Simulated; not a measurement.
**CHSi (doublet): correlated methods under varied settings at distance Si1–H3 = 1.225 Å**

Aim: run CHSi (doublet) at one geometry under a spread of methods and options, and see what each costs and gives.

Program: an electronic-structure code, Gaussian basis. Level of theory: the settings change from run to run. These are calculated values, not measurements.

24 further runs of the same task are left out: 5 for a known fault of the program, 16 that didn't finish, 3 set aside as unsound or not needed.

## (1) What is computed

The geometry derives from a PBE0/def2-TZVP stationary point (not a proven minimum). One bond is set to the value named and the two fragments are kept rigid.

3 atoms, charge 0, spin multiplicity 2.

Atoms are counted from 1 here; the program's logs count them from 0.

Bond lengths: Si1–C2 1.726 Å, Si1–H3 1.225 Å. Angles: C2–Si1–H3 180.0°.

## (2) BCCD on UHF/def2-SVP

in.yaml reads:

```yaml
crystal:
  periodic: [false, false, false]
  atoms:
    - {symbol: Si, position_ang: [0.000000, 0.000000, 0.167090]}
    - {symbol: C, position_ang: [0.000000, 0.000000, -1.559180]}
    - {symbol: H, position_ang: [0.000000, 0.000000, 1.392090]}
basis:
  gaussian: {orbitals: def2-SVP}
magnetization: {spin_polarized: true, initial_magnetization: 1}
correlation: {method: bccd, electrons: outside_noble_gas, diis_vectors: 12}
```

Launch:

```
$ dft run in.yaml --threads 1 --pin off --events-out ev --progress --plain --max-ram 2393MiB
```

What it wrote, cut to the lines that bear on the results:

```text
Functional definition: HF
  name "HF"
  cite "Fock, Z. Phys. 61, 126 (1930) doi:10.1007/BF01340294"
  parent pbe
[...]
363 factors; integrals over basis functions are off by at most 8.1e-4 eV
[...]
mean field -8898.05056504 eV, -326.9973269500 hartree, gradient 2.1e-6 eV, S^2 2.074672; 20 other end points of the search recorded, 0 dependent functions left out
determinant -8898.05056504 eV, -326.9973269500 hartree, with singles and doubles -8903.08778337 eV, -327.1824413093 hartree
determinant -8897.49331067 eV, -326.9768482295 hartree, with singles and doubles -8903.32102045 eV, -327.1910126137 hartree
determinant -8897.46291527 eV, -326.9757312190 hartree, with singles and doubles -8903.36022400 eV, -327.1924533177 hartree
determinant -8897.41247868 eV, -326.9738777087 hartree, with singles and doubles -8903.36381943 eV, -327.1925854472 hartree
determinant -8897.36448429 eV, -326.9721139475 hartree, with singles and doubles -8903.27299398 eV, -327.1892476734 hartree
determinant -8897.19670077 eV, -326.9659480167 hartree, with singles and doubles -8903.40294012 eV, -327.1940231062 hartree
determinant -8895.43207079 eV, -326.9010990610 hartree, with singles and doubles -8900.52693983 eV, -327.0883320450 hartree
determinant -8898.05056504 eV, -326.9973269500 hartree, with singles and doubles -8903.13704741 eV, -327.1842517292 hartree
determinant -8897.49331067 eV, -326.9768482295 hartree, with singles and doubles -8903.36636847 eV, -327.1926791229 hartree
determinant -8897.46291527 eV, -326.9757312190 hartree, with singles and doubles -8903.37918355 eV, -327.1931500681 hartree
determinant -8897.41247868 eV, -326.9738777087 hartree, with singles and doubles -8903.38791031 eV, -327.1934707708 hartree
determinant -8897.36448429 eV, -326.9721139475 hartree, with singles and doubles -8903.33320581 eV, -327.1914604175 hartree
determinant -8897.19670077 eV, -326.9659480167 hartree, with singles and doubles -8903.40291302 eV, -327.1940221104 hartree
6 core orbitals not correlated: weight in the atoms' cores, before any rotation towards them, 1.000 or more for the frozen orbitals, at most 0.000 for the correlated occupied ones
reference -8897.19670077 eV, -326.9659480167 hartree; 5, 4 occupied and 26, 27 virtual orbitals, 363 factors
second order -5.53327781 eV of doubles, -0.00000000 eV of singles
cycle   1  -6.15178557 eV  change    5.4e-2 eV  update   1.2e-2
[...]
cycle  12  -6.16447624 eV  change   -2.3e-6 eV  update   5.0e-6
WARN: the results are in doubt because among natural orbitals full CI differs from the method by -0.098 eV
Total energy: -8903.36117700 eV, -327.1924883399 hartree
In doubt: among natural orbitals full CI differs from the method by -0.098 eV
```

Run time: 6.5 s. Hardware: 1 thread of Arm Neoverse V1, shared host.

From the report: ⟨S²⟩ of the determinant 0.761 (pure doublet: 0.75); correlation -6.1645 eV; largest double amplitude 0.15. The program marks this result as in doubt; its last lines say why.

## (3) BCCD(T) on UHF/def2-mTZVP

in.yaml, as its differences from that of step 2:

```diff
@@ -7,4 +7,5 @@
 basis:
-  gaussian: {orbitals: def2-SVP}
+  gaussian: {orbitals: def2-mTZVP}
 magnetization: {spin_polarized: true, initial_magnetization: 1}
-correlation: {method: bccd, electrons: outside_noble_gas, diis_vectors: 12}
+correlation: {method: bccd_t, electrons: outside_noble_gas}
+output: {forces: true}
```

Same command.

What it wrote, cut to the lines that bear on the results:

```text
Functional definition: HF
  name "HF"
  cite "Fock, Z. Phys. 61, 126 (1930) doi:10.1007/BF01340294"
  parent pbe
[...]
391 factors; integrals over basis functions are off by at most 1.3e-3 eV
[...]
mean field -8901.65429043 eV, -327.1297614153 hartree, gradient 2.3e-6 eV, S^2 2.086774; 18 other end points of the search recorded, 0 dependent functions left out
determinant -8901.65429043 eV, -327.1297614153 hartree, with singles and doubles -8906.44458908 eV, -327.3058016436 hartree
determinant -8901.21437085 eV, -327.1135946688 hartree, with singles and doubles -8906.87160946 eV, -327.3214943533 hartree
determinant -8901.19881868 eV, -327.1130231374 hartree, with singles and doubles -8906.90257187 eV, -327.3226322008 hartree
determinant -8901.11850761 eV, -327.1100717597 hartree, with singles and doubles -8906.90304008 eV, -327.3226494071 hartree
[...]
6 core orbitals not correlated: weight in the atoms' cores, before any rotation towards them, 1.000 or more for the frozen orbitals, at most 0.000 for the correlated occupied ones
reference -8900.90556981 eV, -327.1022464402 hartree; 5, 4 occupied and 33, 34 virtual orbitals, 391 factors
second order -5.44315410 eV of doubles, -0.00000000 eV of singles
cycle   1  -5.98306560 eV  change    5.4e-2 eV  update   1.1e-2
[...]
cycle  15  -5.99529603 eV  change   -5.7e-7 eV  update   7.6e-7
perturbative correction -0.41902649 eV, -0.0153989395 hartree
[...]
Total energy: -8907.31989233 eV, -327.3379684449 hartree
Atom 0 at     0.000000     0.000000     0.167090 Å, force     0.000000    -0.000010    -8.029984 eV/Å
Atom 1 at     0.000000     0.000000    -1.559180 Å, force    -0.000000     0.000004    -0.720604 eV/Å
Atom 2 at     0.000000     0.000000     1.392090 Å, force    -0.000000     0.000006     8.750587 eV/Å
Dipole moment:    -0.000000     0.000000     0.782315 e Å
```

It took 11 s on 1 thread of Arm Neoverse V1, shared host.

From the report: ⟨S²⟩ of the determinant 0.761 (pure doublet: 0.75); correlation -6.4143 eV; largest double amplitude 0.14.

## (4) BCCD on UHF/6-31G

in.yaml, as its differences from that of step 3:

```diff
@@ -7,5 +7,4 @@
 basis:
-  gaussian: {orbitals: def2-mTZVP}
+  gaussian: {orbitals: 6-31G}
 magnetization: {spin_polarized: true, initial_magnetization: 1}
-correlation: {method: bccd_t, electrons: outside_noble_gas}
-output: {forces: true}
+correlation: {method: bccd, electrons: outside_noble_gas}
```

Same command.

What it wrote, cut to the lines that bear on the results:

```text
Functional definition: HF
  name "HF"
  cite "Fock, Z. Phys. 61, 126 (1930) doi:10.1007/BF01340294"
  parent pbe
[...]
299 factors; integrals over basis functions are off by at most 1.1e-4 eV
[...]
mean field -8900.17066191 eV, -327.0752390729 hartree, gradient 2.7e-6 eV, S^2 2.105636; 13 other end points of the search recorded, 0 dependent functions left out
determinant -8900.17066191 eV, -327.0752390729 hartree, with singles and doubles -8903.35956917 eV, -327.1924292531 hartree
determinant -8899.35419308 eV, -327.0452343968 hartree, with singles and doubles -8903.24491800 eV, -327.1882159003 hartree
determinant -8899.30480546 eV, -327.0434194352 hartree, with singles and doubles -8903.25238029 eV, -327.1884901345 hartree
determinant -8899.16215152 eV, -327.0381769996 hartree, with singles and doubles -8903.22559548 eV, -327.1875058108 hartree
[...]
determinant -8899.30480546 eV, -327.0434194352 hartree, with singles and doubles -8903.26648417 eV, -327.1890084424 hartree
determinant -8899.16215152 eV, -327.0381769996 hartree, with singles and doubles -8903.23930605 eV, -327.1880096651 hartree
determinant -8899.00210704 eV, -327.0322954734 hartree, with singles and doubles -8903.24507684 eV, -327.1882217377 hartree
6 core orbitals not correlated: weight in the atoms' cores, before any rotation towards them, 1.000 or more for the frozen orbitals, at most 0.000 for the correlated occupied ones
reference -8900.17066191 eV, -327.0752390729 hartree; 5, 4 occupied and 13, 14 virtual orbitals, 299 factors
second order -1.96327236 eV of doubles, -0.00000000 eV of singles
cycle   1  -3.33002927 eV  change   -6.2e-2 eV  update   8.5e-2
[...]
cycle  15  -3.24693221 eV  change   -4.1e-6 eV  update   5.8e-6
WARN: the results are in doubt because among natural orbitals full CI differs from the method by -0.118 eV
Total energy: -8903.41759412 eV, -327.1945616306 hartree
In doubt: among natural orbitals full CI differs from the method by -0.118 eV
```

Run time: 2.1 s. Hardware: 1 thread of Arm Neoverse V1, shared host.

From the report: ⟨S²⟩ of the determinant 2.106 (pure doublet: 0.75); correlation -3.2469 eV; largest double amplitude 0.17. The determinant is far from a pure spin state, so its energy mixes those of several spin states (harmless only where they are near-degenerate, as at dissociation). Mind the lines of doubt at the end of the log.

## (5) The runs in one table

Where basis and cores are those of an earlier FCI/6-31G run (-8903.7266 eV), and the state is the same kind, the miss against it is given. † marks a result that the program doubts.

```
                    level         correlated  functions  energy (eV)  from FCI (meV)   time
   BCCD on UHF/def2-SVP †  outside noble gas         37   -8903.3612                  6.5 s
BCCD(T) on UHF/def2-mTZVP  outside noble gas         44   -8907.3199                   11 s
      BCCD on UHF/6-31G †  outside noble gas         24   -8903.4176           309.0  2.1 s
```

## (6) Outcome

| quantity | value |
| --- | --- |
| runs | 3 |
| quickest | BCCD on UHF/6-31G †, 2.1 s |
| slowest | BCCD(T) on UHF/def2-mTZVP, 11 s |

Total energies in different bases, with other cores or another treatment of relativity can't be set against each other. BCCD(T) on UHF/def2-mTZVP took 5 times as long as BCCD on UHF/6-31G †; the jobs differ in more than the method.
